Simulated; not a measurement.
Total density of states per atom from DFT-PBEsol with PAW potentials, in 0.25 eV bins, energy from the Fermi level:

| E (eV) | states/eV/atom |
|---|---|
| -7.85 | 0.45 |
| -7.60 | 0.51 |
| -7.35 | 0.44 |
| -7.10 | 0.35 |
| -6.85 | 0.42 |
| -6.60 | 0.43 |
| -6.35 | 0.22 |
| -6.10 | 0.12 |
| -5.85 | 0.12 |
| -5.60 | 0.17 |
| -5.35 | 0.25 |
| -5.10 | 0.33 |
| -4.85 | 0.45 |
| -4.60 | 0.56 |
| -4.35 | 0.62 |
| -4.10 | 0.72 |
| -3.85 | 0.64 |
| -3.60 | 0.64 |
| -3.35 | 0.73 |
| -3.10 | 0.77 |
| -2.85 | 0.83 |
| -2.60 | 0.95 |
| -2.35 | 0.72 |
| -2.10 | 0.44 |
| -1.85 | 0.48 |
| -1.60 | 0.59 |
| -1.35 | 0.65 |
| -1.10 | 0.56 |
| -0.85 | 0.67 |
| -0.60 | 0.15 |
| -0.35 | 0.05 |
| -0.10 | 0.01 |
| 0.15 | 0.01 |
| 0.40 | 0.02 |
| 0.65 | 0.07 |
| 0.90 | 0.27 |
| 1.15 | 0.59 |
| 1.40 | 0.56 |
| 1.65 | 0.63 |
| 1.90 | 0.58 |
| 2.15 | 0.62 |
| 2.40 | 0.73 |
| 2.65 | 0.57 |
| 2.90 | 0.52 |
| 3.15 | 0.81 |
| 3.40 | 0.82 |
| 3.65 | 0.71 |
| 3.90 | 0.71 |
| 4.15 | 0.82 |
| 4.40 | 0.73 |
| 4.65 | 0.70 |

### Question
Which of these materials gives this?
A. SnS, Pnma (Sn on 4c, S on 4c)
B. ZnCr2S4, spinel
C. EuSnP, P4/nmm (P on 2c, Eu on 2c, Sn on 2c)
D. BeS, zinc blende

### Answer
A, SnS, Pnma (Sn on 4c, S on 4c). Within 0.5 eV of the Fermi level: S 3p 40 %, Sn 5p 29 %, Sn 5s 23 %, S 3s 6 %. Projections are on Löwdin-orthogonalised atomic valence shells; empty p or d shells of many metals are not among them.

Symmetry was held in the PBEsol relaxation; of distortions, only those at the zone centre were tested. The volume moved by 38 % from the start of the relaxation. The measured gap is 1.08 eV (compiled measured gap; kind and temperature not stated; temperature not stated; as given in Manish Kothakonda, Aaron D. Kaplan, Eric B. Isaacs et al., ACS Materials Au (2022), arXiv:2208.02841), which this level misses. Spin–orbit coupling is left out wherever it is not named.

Potentials: the later of the program's two PAW sets.
